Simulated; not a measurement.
# RuS$_{2}$: computed property card

RuS2:
```
CELL_PARAMETERS angstrom
      5.63192     0.00000     0.00000
      0.00000     5.63192     0.00000
      0.00000     0.00000     5.63192
ATOMIC_POSITIONS crystal
  Ru 0.00000 0.00000 0.00000
  Ru 0.50000 0.00000 0.50000
  Ru 0.50000 0.50000 0.00000
  Ru 0.00000 0.50000 0.50000
  S  0.38791 0.38791 0.38791
  S  0.11209 0.61209 0.88791
  S  0.88791 0.11209 0.61209
  S  0.61209 0.88791 0.11209
  S  0.61209 0.61209 0.61209
  S  0.88791 0.38791 0.11209
  S  0.11209 0.88791 0.38791
  S  0.38791 0.11209 0.88791
```

Space group Pa-3 (No. 205); conventional cell a = 5.6319 Å, b = 5.6319 Å, c = 5.6319 Å, α = 90.00°, β = 90.00°, γ = 90.00°.

Method: DFT-r²SCAN with PAW potentials. Geometry: relaxed at this level of theory. Other levels are named where they apply.

Cell and energy:

| Quantity | Value |
|---|---|
| Volume per atom | 14.89 Å³ |
| Density | 6.14 g/cm³ |
| Formation energy from the elements (no fitted shifts) | -0.71 eV/atom |

Electronic structure:

| Property | Result |
|---|---|
| Band gap | 0.88 eV (indirect) |
| Valence-band maximum | on the Γ–X line, 90 % of the way from Γ |
| Conduction-band minimum | at Γ |
| Smallest direct gap on the standard path | 1.15 eV |
| Electron effective mass | 0.37 mₑ (isotropic) |
| Electron effective mass with spin–orbit coupling | 0.37 mₑ (isotropic) |
| Hole effective mass | 0.58, 0.97, 2.8 mₑ (principal values) |
| Hole effective mass with spin–orbit coupling | 0.60, 1.1, 3.0 mₑ (principal values) |
| HSE06 gap on the r²SCAN cell | 1.74 eV |
| Gap with spin–orbit coupling | 0.87 eV |

Mechanics:

| Quantity | Result |
|---|---|
| Bulk modulus (Birch–Murnaghan fit) | 183 GPa |
| Pressure derivative B′ | 4.9 |
| Elastic constants (relaxed ions, GPa) | C11 = 430, C12 = 59.2, C44 = 105 |
| Mechanical stability | stable (all eigenvalues of C positive) |
| Hill bulk and shear moduli | 183 and 132 GPa |
| Young's modulus | 319 GPa |
| Poisson's ratio | 0.21 |
| Debye temperature from the elastic constants | 620 K |

Dielectric response:

| Property | Value |
|---|---|
| Electronic dielectric constant ε∞ (DFPT) | 14.5 |
| Static dielectric constant ε0 (ions relaxed, cell fixed) | 17.5 |
| Born charges (a third of the trace) | Ru -3.74, S +1.87 e |

Phonons:

| Quantity | Value |
|---|---|
| Highest zone-centre frequency (without LO–TO term) | 12.90 THz |
| Zone-centre stability | no imaginary mode at Γ |
| Dynamical stability on the path | stable (no imaginary branch) |
| Zero-point energy | 56.9 meV/atom |
| Vibrational entropy at 300 K | 19.2 J/(K·mol of atoms) |

Charges:

| Quantity | Result |
|---|---|
| Bader charges | Ru +0.67, S -0.33 e |

Measured values beside these (the calculation is for a static lattice, so differences also hold thermal and zero-point effects unless the basis says static lattice):

| quantity | measured | r²SCAN | basis and source |
|---|---|---|---|
| ΔH_f (eV/atom) | -0.71 | -0.71 | room temperature; 298 K; as given in Amanda Wang, Ryan Kingsbury, Matthew McDermott et al., Scientific Reports (2021), doi:10.1038/s41598-021-94550-5 |

The r²SCAN relaxation kept the symmetry of its start. No spin polarisation was allowed. The references are the lowest solids computed at this level, not always the standard phases. Spin–orbit coupling is left out wherever it is not named.

Potentials: the later of the program's two PAW sets.
